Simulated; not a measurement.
# O₂ (quintet): one geometry, many settings, part 2 of 2

Gaussian basis; the settings change from run to run. Earlier steps stand in the parts before.

## (7) BCCD on UHF/STO-3G

in.yaml reads:

```yaml
crystal:
  periodic: [false, false, false]
  atoms:
    - {symbol: O, position_ang: [0.000000, 0.000000, 0.000000]}
    - {symbol: O, position_ang: [0.000000, 0.000000, 1.192820]}
basis:
  gaussian: {orbitals: STO-3G, fitting: {mean_field: def2-universal-jkfit}}
magnetization: {spin_polarized: true, initial_magnetization: 4}
correlation: {method: bccd, electrons: outside_noble_gas}
```

Launch:

```sh
> dft run in.yaml --threads 1 --pin off --events-out ev --progress --plain --max-ram 2393MiB
```

The program printed:

```text
Functional definition: HF
  name "HF"
  cite "Fock, Z. Phys. 61, 126 (1930) doi:10.1007/BF01340294"
  parent pbe
  exchange = exact_x
  correlation = 0
154 factors; integrals over basis functions are off by at most 5.1e-3 eV
mean field evaluation 1: about -4003.2698 eV, gradient 1.1e0 eV
mean field evaluation 2: about -4003.2770 eV, gradient 3.2e-1 eV
mean field evaluation 4: about -4003.2778 eV, gradient 1.3e-6 eV
mean field evaluation 8: about -4003.2778 eV, gradient 1.3e-6 eV
mean field evaluation 16: about -4003.2778 eV, gradient 4.5e-7 eV
mean field -4003.27778061 eV, -147.1177449184 hartree, gradient 1.3e-6 eV, S^2 6.000000; 3 other end points of the search recorded, 0 dependent functions left out
determinant -4003.27778061 eV, -147.1177449184 hartree, with singles and doubles -4003.79320578 eV, -147.1366864441 hartree
determinant -4000.75182462 eV, -147.0249177479 hartree, with singles and doubles -4002.53869375 eV, -147.0905839771 hartree
2 core orbitals not correlated: weight in the atoms' cores, before any rotation towards them, 1.000 or more for the frozen orbitals, at most 0.000 for the correlated occupied ones
reference -4003.27778061 eV, -147.1177449184 hartree; 8, 4 occupied and 0, 4 virtual orbitals, 154 factors
second order -0.29961888 eV of doubles, -0.00000000 eV of singles
cycle   1  -0.42447853 eV  change   -1.3e-1 eV  update   2.9e-2
cycle   2  -0.51589028 eV  change   -9.1e-2 eV  update   1.3e-2
cycle   3  -0.51535562 eV  change    5.3e-4 eV  update   9.2e-4
cycle   4  -0.51593081 eV  change   -5.8e-4 eV  update   1.7e-4
cycle   5  -0.51542516 eV  change    5.1e-4 eV  update   6.6e-5
cycle   6  -0.51563072 eV  change   -2.1e-4 eV  update   3.4e-5
cycle   7  -0.51567013 eV  change   -3.9e-5 eV  update   5.7e-6
cycle   8  -0.51567070 eV  change   -5.7e-7 eV  update   1.4e-7
WARN: these amplitudes may be one of several solutions (largest doubles amplitude 0.11, level shift 0.11 eV)
Total energy: -4003.79345131 eV, -147.1366954670 hartree
```

Wall time 0.15 s (1 thread of Arm Neoverse V1, shared host).

From the report: ⟨S²⟩ of the determinant 6.000 (pure quintet: 6.00); correlation -0.5157 eV; largest double amplitude 0.11. The report flags that the cluster equations may have other roots.

## (8) MP2 on UHF/def2-SVPD

in.yaml reads:

```yaml
crystal:
  periodic: [false, false, false]
  atoms:
    - {symbol: O, position_ang: [0.000000, 0.000000, 0.000000]}
    - {symbol: O, position_ang: [0.000000, 0.000000, 1.192820]}
basis:
  gaussian: {orbitals: def2-SVPD, fitting: {mean_field: def2-universal-jkfit}}
magnetization: {spin_polarized: true, initial_magnetization: 4}
correlation: {method: mp2, electrons: all}
accuracy: high
```

Launched as before.

The program printed:

```text
Functional definition: HF
  name "HF"
  cite "Fock, Z. Phys. 61, 126 (1930) doi:10.1007/BF01340294"
  parent pbe
  exchange = exact_x
  correlation = 0
154 factors; integrals over basis functions are off by at most 2.5e-1 eV
mean field evaluation 1: about -4051.9051 eV, gradient 1.7e1 eV
mean field evaluation 2: about -4053.0216 eV, gradient 8.8e0 eV
mean field evaluation 4: about -4053.3123 eV, gradient 3.5e-1 eV
mean field evaluation 8: about -4053.3168 eV, gradient 5.9e-7 eV
mean field evaluation 16: about -4053.3168 eV, gradient 5.5e-4 eV
mean field evaluation 32: about -4055.9667 eV, gradient 3.8e-1 eV
mean field evaluation 64: about -4055.0847 eV, gradient 5.4e-7 eV
mean field evaluation 96: about -4055.8890 eV, gradient 3.4e-1 eV
mean field evaluation 128: about -4055.8608 eV, gradient 6.1e-2 eV
mean field evaluation 160: about -4055.3368 eV, gradient 1.2e0 eV
mean field evaluation 192: about -4053.3144 eV, gradient 1.1e-1 eV
mean field -4055.96952942 eV, -149.0541309715 hartree, gradient 1.7e-8 eV, S^2 6.031399; 23 other end points of the search recorded, 0 dependent functions left out
reference -4055.96952942 eV, -149.0541309715 hartree; 10, 6 occupied and 36, 40 virtual orbitals, 154 factors
second order -7.50703296 eV of doubles, -0.00000000 eV of singles
Total energy: -4063.47656239 eV, -149.3300093445 hartree
```

It took 1.3 s on 1 thread of Arm Neoverse V1, shared host.

From the report: ⟨S²⟩ of the determinant 6.031 (pure quintet: 6.00).

## (9) CASSCF(6,7)/6-31G

in.yaml reads:

```yaml
crystal:
  periodic: [false, false, false]
  atoms:
    - {symbol: O, position_ang: [0.000000, 0.000000, 0.000000]}
    - {symbol: O, position_ang: [0.000000, 0.000000, 1.192820]}
basis:
  gaussian: {orbitals: 6-31G}
magnetization: {spin_polarized: false, initial_magnetization: 4}
correlation: {active_space: {window: {electrons: 6, orbitals: 7}}}
scf: {lower_state_search: full}
output: {forces: true}
```

Launched as before.

The program printed:

```text
Functional definition: HF
  name "HF"
  cite "Fock, Z. Phys. 61, 126 (1930) doi:10.1007/BF01340294"
  parent pbe
  exchange = exact_x
  correlation = 0
155 factors; integrals over basis functions are off by at most 9.7e-5 eV
mean field evaluation 1: about -4053.2153 eV, gradient 1.4e1 eV
mean field evaluation 2: about -4053.3321 eV, gradient 1.4e1 eV
mean field evaluation 4: about -4054.4283 eV, gradient 1.4e0 eV
mean field evaluation 8: about -4054.4424 eV, gradient 1.5e-3 eV
mean field evaluation 16: about -4054.4478 eV, gradient 7.3e-1 eV
mean field evaluation 32: about -4055.9556 eV, gradient 7.8e0 eV
mean field evaluation 64: about -4056.5457 eV, gradient 3.8e-3 eV
mean field evaluation 96: about -4056.5380 eV, gradient 4.4e-1 eV
mean field evaluation 128: about -4056.5389 eV, gradient 1.2e-6 eV
mean field -4056.53885498 eV, -149.0750532999 hartree, gradient 2.9e-6 eV, S^2 6.000000; 12 other end points of the search recorded, 0 dependent functions left out
reference -4056.53885498 eV, -149.0750532999 hartree; 10, 6 occupied and 8, 12 virtual orbitals, 155 factors
state -4057.30157871 eV, -149.1030828800 hartree
the calculation of the forces begins
Total energy: -4057.30157871 eV, -149.1030828800 hartree
Atom 0 at     0.000000     0.000000     0.000000 Å, force    -0.000000    -0.000000   -52.570438 eV/Å
Atom 1 at     0.000000     0.000000     1.192820 Å, force     0.000000     0.000000    52.570438 eV/Å
Dipole moment:    -0.000000    -0.000000     0.000000 e Å
```

It took 1.3 s on 1 thread of Arm Neoverse V1, shared host.

From the report: 147 determinants; active occupations 1.98, 1.00, 1.00, 1.00, 1.00, 0.01, 0.00.

## (10) NEVPT2(6,9)/6-31G

Edit in.yaml of step 9 so:

```diff
@@ -8,4 +8,3 @@
 magnetization: {spin_polarized: false, initial_magnetization: 4}
-correlation: {active_space: {window: {electrons: 6, orbitals: 7}}}
-scf: {lower_state_search: full}
+correlation: {method: sc_nevpt2, electrons: valence, active_space: {window: {electrons: 6, orbitals: 9}, states: [{multiplicity: 5, weights: [1, 0.5]}], root: 0}}
 output: {forces: true}
```

Same command.

The program printed:

```text
Functional definition: HF
  name "HF"
  cite "Fock, Z. Phys. 61, 126 (1930) doi:10.1007/BF01340294"
  parent pbe
  exchange = exact_x
  correlation = 0
273 factors; integrals over basis functions are off by at most 2.3e-8 eV
mean field evaluation 1: about -4053.2153 eV, gradient 1.4e1 eV
mean field evaluation 2: about -4053.3324 eV, gradient 1.4e1 eV
mean field evaluation 4: about -4054.4285 eV, gradient 1.4e0 eV
mean field evaluation 8: about -4054.4427 eV, gradient 1.5e-3 eV
mean field evaluation 16: about -4054.6560 eV, gradient 1.6e0 eV
mean field evaluation 32: about -4056.2562 eV, gradient 5.8e0 eV
mean field evaluation 64: about -4056.5391 eV, gradient 1.3e-6 eV
mean field -4056.53911656 eV, -149.0750629127 hartree, gradient 1.4e-6 eV, S^2 6.000000; 8 other end points of the search recorded, 0 dependent functions left out
reference -4056.53911656 eV, -149.0750629127 hartree; 10, 6 occupied and 8, 12 virtual orbitals, 273 factors
state -4057.71407454 eV, -149.1182418221 hartree
state -4057.71407454 eV, -149.1182418221 hartree
state -4057.71407454 eV, -149.1182418221 hartree; corrected -4060.62300643 eV, -149.2251430971 hartree
state -4057.71407454 eV, -149.1182418221 hartree; corrected -4060.62300643 eV, -149.2251430971 hartree
an earlier search ended where averaged states of different weights were degenerate, so these states were given the mean of their weights and the orbitals were optimised with it
the calculation of the forces begins
Total energy: -4060.62300643 eV, -149.2251430971 hartree
Atom 0 at     0.000000     0.000000     0.000000 Å, force     0.000000    -0.000000   -53.448586 eV/Å
Atom 1 at     0.000000     0.000000     1.192820 Å, force    -0.000000     0.000000    53.448586 eV/Å
Dipole moment:    -0.000000    -0.000000    -0.000000 e Å
```

Wall time 28 s (1 thread of Arm Neoverse V1, shared host).

From the report: 154 determinants; active occupations (of the averaged states) 1.49, 1.49, 1.00, 1.00, 1.00, 0.01, 0.01, 0.00, 0.00.

## (11) The runs in one table

Where basis and cores are those of an earlier FCI/6-31G run (-4061.0569 eV), and the records show the same count of frozen orbitals and kind of state, the miss against it is given; a blank cell means that this couldn't be shown. † marks a result that the program doubts.

```csv
level,correlated,functions,energy (eV),from FCI (meV),time
CCSD(T) on ROHF/def2-SVPD,outside noble gas,46,-4064.3579,,19 s
"NEVPT2(12,9)/6-31G (lowest root of an average, beside a point charge)",all,18,-4060.3951,,2.3 s
CCSD(T) on ROHF/STO-3G †,outside noble gas,10,-4003.7960,,0.15 s
"NEVPT4(SD)(12,8)/cc-pVDZ",outside noble gas,28,-4066.1883,,0.87 s
BCCD on ROHF/cc-pVDZ,valence,28,-4066.1521,,1.2 s
BCCD on UHF/STO-3G †,outside noble gas,10,-4003.7935,,0.15 s
MP2 on UHF/def2-SVPD,all,46,-4063.4766,,1.3 s
"CASSCF(6,7)/6-31G",,18,-4057.3016,3755.3,1.3 s
"NEVPT2(6,9)/6-31G (lowest root of an average)",valence,18,-4060.6230,,28 s
```

## (12) Results

What follows sums up all 2 parts.

| quantity | value |
| --- | --- |
| runs | 9 |
| quickest | CCSD(T) on ROHF/STO-3G †, 0.15 s |
| slowest | NEVPT2(6,9)/6-31G (lowest root of an average), 28 s |

What this shows: Total energies in different bases, with other cores or another treatment of relativity can't be set against each other. NEVPT2(6,9)/6-31G (lowest root of an average) took 184 times as long as CCSD(T) on ROHF/STO-3G †; the jobs differ in more than the method. Hartree-Fock, CASSCF and CASCI lack dynamic correlation by design.

Huber and Herzberg's tables give the ground state of this molecule as 3Σg-; the runs here treat another spin state.
